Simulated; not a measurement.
# C3H8S2: single points with varied inputs, part 2 of 2

Gaussian basis; the settings change from run to run. Earlier steps stand in the parts before.

## 9. wPBEh/def2-TZVPD

in.yaml reads:

```yaml
crystal:
  periodic: [false, false, false]
  atoms:
    - {symbol: C, position_ang: [-0.754594, -1.111441, 1.596002]}
    - {symbol: C, position_ang: [0.476642, -1.029366, 0.722395]}
    - {symbol: S, position_ang: [0.129786, -1.112799, -1.058185]}
    - {symbol: S, position_ang: [-0.933374, 0.575016, -1.424834]}
    - {symbol: C, position_ang: [0.347962, 1.810979, -1.723298]}
    - {symbol: H, position_ang: [-1.434302, -0.285249, 1.378002]}
    - {symbol: H, position_ang: [-1.291199, -2.047084, 1.428461]}
    - {symbol: H, position_ang: [-0.479014, -1.054041, 2.652700]}
    - {symbol: H, position_ang: [1.143707, -1.881668, 0.888581]}
    - {symbol: H, position_ang: [1.055165, -0.124664, 0.922008]}
    - {symbol: H, position_ang: [-0.173118, 2.734683, -1.985893]}
    - {symbol: H, position_ang: [0.986199, 1.506890, -2.551907]}
    - {symbol: H, position_ang: [0.946539, 1.983944, -0.829232]}
basis:
  gaussian: {orbitals: def2-TZVPD}
hamiltonian: {xc: {name: wPBEh}}
```

On the command line:

```bash
$ dft run in.yaml --threads 4 --pin off --events-out ev --progress --plain --max-ram 10444MiB
```

The program printed:

```text
Functional definition: wPBEh
  name "wPBEh"
  cite "Heyd, Scuseria & Ernzerhof, J. Chem. Phys. 118, 8207 (2003) doi:10.1063/1.1564060"
  cite "Krukau, Vydrov, Izmaylov & Scuseria, J. Chem. Phys. 125, 224106 (2006) doi:10.1063/1.2404663"
  cite "Heyd & Scuseria, J. Chem. Phys. 120, 7274 (2004) doi:10.1063/1.1668634"
  cite "Ernzerhof & Perdew, J. Chem. Phys. 109, 3313 (1998) doi:10.1063/1.476928"
  cite "Perdew, Burke & Ernzerhof, Phys. Rev. Lett. 77, 3865 (1996) doi:10.1103/PhysRevLett.77.3865"
  parent pbe
  parameter a = 0.25
  parameter omega = 0.11/bohr
  exchange = wpbe_x - a*pbe_x_sr(omega) + a*exact_x_sr(omega)
  correlation = pbe_c
1560 factors; their error is unknown
214 factors; integrals over basis functions are off by at most 9.2e-7 eV
mean field evaluation 1: about -24892.6067 eV, gradient 7.1e1 eV
mean field evaluation 2: about -24881.0343 eV, gradient 9.4e1 eV
mean field evaluation 4: about -24904.2453 eV, gradient 5.4e0 eV
mean field evaluation 8: about -24904.3182 eV, gradient 1.5e-1 eV
mean field evaluation 16: about -24904.3474 eV, gradient 8.5e-4 eV
mean field -24904.34736672 eV, -915.2178849539 hartree, gradient 3.1e-5 eV, S^2 0.000000; 0 other end points of the search recorded, 0 dependent functions left out
reference -24904.34743561 eV, -915.2178874857 hartree; 29, 29 occupied and 246, 246 virtual orbitals, 1560 factors
Total energy: -24904.34743561 eV, -915.2178874857 hartree
```

Run time: 2.6 s. Hardware: 4 threads of Intel Xeon 6975P-C, shared host; peak memory 0.73 GiB.

## 10. SVWN5/STO-3G

Set apart from the defaults: atoms shaken by 0.03 Å, high accuracy.

in.yaml reads:

```yaml
crystal:
  periodic: [false, false, false]
  atoms:
    - {symbol: C, position_ang: [-0.747240, -1.152243, 1.575164]}
    - {symbol: C, position_ang: [0.479396, -0.993799, 0.755115]}
    - {symbol: S, position_ang: [0.179599, -1.096594, -1.060732]}
    - {symbol: S, position_ang: [-0.960255, 0.575705, -1.424496]}
    - {symbol: C, position_ang: [0.356224, 1.798371, -1.681878]}
    - {symbol: H, position_ang: [-1.511408, -0.238486, 1.354933]}
    - {symbol: H, position_ang: [-1.304657, -2.008252, 1.413373]}
    - {symbol: H, position_ang: [-0.518449, -1.065514, 2.656778]}
    - {symbol: H, position_ang: [1.137774, -1.902921, 0.862894]}
    - {symbol: H, position_ang: [1.007497, -0.139069, 1.008651]}
    - {symbol: H, position_ang: [-0.112807, 2.731902, -1.947016]}
    - {symbol: H, position_ang: [1.013379, 1.546031, -2.544027]}
    - {symbol: H, position_ang: [0.917049, 1.970476, -0.804017]}
basis:
  gaussian: {orbitals: STO-3G}
hamiltonian: {xc: {name: SVWN5}}
accuracy: high
output: {forces: true}
```

The command is unchanged.

The program printed:

```text
Functional definition: SVWN5
  name "SVWN5"
  cite "Dirac, Proc. Camb. Phil. Soc. 26, 376 (1930) doi:10.1017/S0305004100016108"
  cite "Slater, Phys. Rev. 81, 385 (1951) doi:10.1103/PhysRev.81.385"
  cite "Vosko, Wilk & Nusair, Can. J. Phys. 58, 1200 (1980) doi:10.1139/p80-159"
  exchange = slater_x
  correlation = vwn5_c
865 factors; integrals over basis functions are off by at most 5.4e-9 eV
mean field evaluation 1: about -24526.2054 eV, gradient 7.0e0 eV
mean field evaluation 2: about -24526.2770 eV, gradient 6.1e0 eV
mean field evaluation 4: about -24526.4078 eV, gradient 3.6e-1 eV
mean field evaluation 8: about -24526.2820 eV, gradient 5.3e-2 eV
mean field evaluation 16: about -24526.2820 eV, gradient 1.0e-6 eV
mean field -24526.28196939 eV, -901.3242378642 hartree, gradient 8.5e-8 eV, S^2 0.000000; 0 other end points of the search recorded, 0 dependent functions left out
the calculation of the forces begins
reference -24526.28197213 eV, -901.3242379646 hartree; 29, 29 occupied and 12, 12 virtual orbitals, 865 factors
Total energy: -24526.28197213 eV, -901.3242379646 hartree
Atom 0 at    -0.747240    -1.152243     1.575164 Å, force    -1.978137     5.534744     1.457950 eV/Å
Atom 1 at     0.479396    -0.993799     0.755115 Å, force    -0.099972    -3.881307    -2.256361 eV/Å
Atom 2 at     0.179599    -1.096594    -1.060732 Å, force     0.284307    -0.330441     0.019604 eV/Å
Atom 3 at    -0.960255     0.575705    -1.424496 Å, force    -0.451824     0.354644     0.019108 eV/Å
Atom 4 at     0.356224     1.798371    -1.681878 Å, force    -0.593518    -0.763866    -1.964697 eV/Å
Atom 5 at    -1.511408    -0.238486     1.354933 Å, force     2.055310    -2.261607     0.420064 eV/Å
Atom 6 at    -1.304657    -2.008252     1.413373 Å, force    -1.330974    -2.861311    -0.665147 eV/Å
Atom 7 at    -0.518449    -1.065514     2.656778 Å, force    -0.009186    -0.153991    -0.187893 eV/Å
Atom 8 at     1.137774    -1.902921     0.862894 Å, force    -0.238203     0.842551     0.374919 eV/Å
Atom 9 at     1.007497    -0.139069     1.008651 Å, force     1.676426     2.583485     0.807017 eV/Å
Atom 10 at    -0.112807     2.731902    -1.947016 Å, force    -0.591214     0.874528    -0.164071 eV/Å
Atom 11 at     1.013379     1.546031    -2.544027 Å, force    -0.045188    -0.108209     0.538430 eV/Å
Atom 12 at     0.917049     1.970476    -0.804017 Å, force     1.322171     0.170778     1.601076 eV/Å
Dipole moment:     0.143626     0.129516     0.155810 e Å
```

Wall time 0.65 s (4 threads of Intel Xeon 6975P-C, shared host).

Largest force 6.056 eV/Å, dipole 1.19 D.

## 11. All runs side by side

```csv
level,charge,multiplicity,geometry,functions,energy (eV),time
r2SCAN50/def2-TZVPD,0,1,relaxed,275,-24910.239,4.8 s
SVWN5/cc-pVTZ-DK,0,1,relaxed,270,-24869.509,1.3 s
HSE06/cc-pVTZ-DK,-1,2,relaxed,270,-24961.610,4 s
B3LYP/cc-pVTZ-DK,0,1,relaxed,270,-24976.498,1.8 s
LC-wPBE/x2c-TZVPPall,0,1,shaken,289,-24965.063,2.5 s
B2GP-PLYP/def2-SVPD,0,1,shaken,178,-24879.761,2.5 s
wB97X-V/def2-TZVP,0,1,relaxed,215,-24910.448,3.3 s
wPBEh/def2-TZVPD,0,1,relaxed,275,-24904.347,2.6 s
SVWN5/STO-3G,0,1,shaken,41,-24526.282,0.65 s
```

## 12. Outcome

The summary covers parts 1 to 2.

| quantity | value |
| --- | --- |
| runs | 9 |
| quickest | SVWN5/STO-3G, 0.65 s |
| slowest | r2SCAN50/def2-TZVPD, 4.8 s |
| spread of total energies, same state and geometry | 107.0 eV |
| dipole, same state and geometry | 2.06 to 2.17 D |

In words: r2SCAN50/def2-TZVPD took 7 times as long as SVWN5/STO-3G. The jobs differ in tasks and options as well as level. The totals spread over 107 eV; they can't be compared across methods or bases. Some of these runs are scalar-relativistic and others not, which shifts the totals of all-electron atoms past neon by eV; core potentials, where a basis has them, take the core out of the total altogether. At the PBE0-D4/def2-TZVP geometry and in the same state, runs without warnings or point charges leave forces up to 0.58 eV/Å (SVWN5/cc-pVTZ-DK), against 8.3 eV/Å where the atoms were moved.
